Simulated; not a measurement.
**SiH₄ (singlet): trial inputs and their diagnosis at distance H1–H2 along a hydrogen transfer = 0.745 Å**

2 inputs are run for SiH₄ (singlet) as typed; the log has to tell whether the result can be used and what must change.

Method: the settings change from run to run; program: unnamed code, Gaussian basis.

**1. What is computed**

The geometry derives from fragments relaxed apart (PBE0/def2-TZVP) and kept rigid, so it is no stationary point. A hydrogen atom is moved between rigid fragments.

5 atoms, charge 0, spin multiplicity 1.

Atoms are counted from 1 here; the program's logs count them from 0.

Bond lengths: H1–H2 0.745 Å, Si3–H4 1.526 Å, Si3–H5 1.526 Å. Angles: H4–Si3–H5 91.2°.

Geometry (Å):

```xyz
5
H4Si
H    -2.70949    0.05488    0.00000
H    -1.96449    0.05488    0.00000
Si    0.11551    0.05488    0.00000
H     0.72769   -0.81941    1.09001
H     0.72769   -0.81941   -1.09001
```

**2. Attempt 1**

in.yaml

```yaml
crystal:
  periodic: [false, false, false]
  atoms:
    - {symbol: H, position_ang: [-2.709490, 0.054876, 0.000000]}
    - {symbol: H, position_ang: [-1.964490, 0.054876, 0.000000]}
    - {symbol: Si, position_ang: [0.115510, 0.054876, 0.000000]}
    - {symbol: H, position_ang: [0.727690, -0.819409, 1.090012]}
    - {symbol: H, position_ang: [0.727690, -0.819409, -1.090012]}
basis:
  gaussian: {orbitals: "6-31++G**", fitting: {mean_field: def2-universal-jkfit}}
magnetization: {spin_polarized: false}
correlation: {method: mp4, electrons: valence}
scf: {omitted_lower_state_checks: [cluster_reference]}
```

Launch:

```
> dft run in.yaml --threads 1 --pin off --events-out ev --progress --plain --max-ram 2393MiB
```

Output:

```text
Error: YAML parse error: error: line 12 column 23: unknown variant `mp4`, expected one of mp2, rpa, ccsd, ccsd_t, bccd, bccd_t, ccsdt, ccsdt_q, ccsdt_q_b, ccsdtq, fci, sc_nevpt2, fic_nevpt4_sd, fic_mrcisd_q, fic_mrcisd_q_relaxed
  --> <input>:12:23
   |
10 |   gaussian: {orbitals: "6-31++G**", fitting: {mean_field: def2-universal-jkfit}}
11 | magnetization: {spin_polarized: false}
12 | correlation: {method: mp4, electrons: valence}
   |                       ^ unknown variant `mp4`, expected one of mp2, rpa, ccsd, ccsd_t, bccd, bccd_t, ccsdt, ccsdt_q, ccsdt_q_b, ccsdtq, fci, sc_nevpt2, fic_nevpt4_sd, fic_mrcisd_q, fic_mrcisd_q_relaxed
13 | scf: {omitted_lower_state_checks: [cluster_reference]}
   |
```

Run time: 0.03 s. Hardware: 1 thread of Intel Xeon Platinum 8259CL at 2.50GHz, shared host.

Diagnosis: The run was refused. The method's name isn't one that the program knows. To mend it, name one from the list in the message.

**3. Attempt 2**

in.yaml

```yaml
crystal:
  periodic: [false, false, false]
  atoms:
    - {symbol: H, position_ang: [-2.709490, 0.054876, 0.000000]}
    - {symbol: H, position_ang: [-1.964490, 0.054876, 0.000000]}
    - {symbol: Si, position_ang: [0.115510, 0.054876, 0.000000]}
    - {symbol: H, position_ang: [0.727690, -0.819409, 1.090012]}
    - {symbol: H, position_ang: [0.727690, -0.819409, -1.090012]}
basis:
  gaussian: {orbitals: cc-pVTZ, point_charges: [{charge: 0.50, position_ang: [3.550, 0.804, -0.215]}]}
correlation: {method: fic_mrcisd_q, electrons: outside_noble_gas, active_space: {window: {electrons: 2, orbitals: 2}, states: [{multiplicity: 1, irrep: 12, weights: [1]}]}}
accuracy: high
```

Same command.

Output:

```text
Functional definition: HF
  name "HF"
  cite "Fock, Z. Phys. 61, 126 (1930) doi:10.1007/BF01340294"
  parent pbe
  exchange = exact_x
  correlation = 0
1417 factors; integrals over basis functions are off by at most 3.8e-9 eV
mean field evaluation 1: about -7921.8040 eV, gradient 9.7e0 eV
mean field evaluation 2: about -7921.8047 eV, gradient 9.7e0 eV
mean field evaluation 4: about -7922.3776 eV, gradient 5.9e-1 eV
mean field evaluation 8: about -7922.3803 eV, gradient 1.0e-3 eV
mean field -7922.38025534 eV, -291.1421044017 hartree, gradient 2.4e-8 eV, S^2 0.000000; 0 other end points of the search recorded, 0 dependent functions left out; unrestricted orbitals would lower it
reference -7922.38025534 eV, -291.1421044017 hartree; 9, 9 occupied and 81, 81 virtual orbitals, 1417 factors
Error: the irrep 12 is not accepted for these orbitals, which take A, or 1 to 1
```

It took 1.8 s on 1 thread of Intel Xeon Platinum 8259CL at 2.50GHz, shared host.

Diagnosis: The run stopped with an error. The symmetry label isn't in the molecule's group. Cure: name an irrep that the log lists.

**4. Summary**

```csv
attempt,level,ended,cause,time
1,'mp4'/6-31++G**,refused,the method's name isn't one that the program knows,0.03 s
2,"MRCISD+Q(2,2)/cc-pVTZ",stopped by an error,the symmetry label isn't in the molecule's group,1.8 s
```

1 refused, 1 stopped by an error.
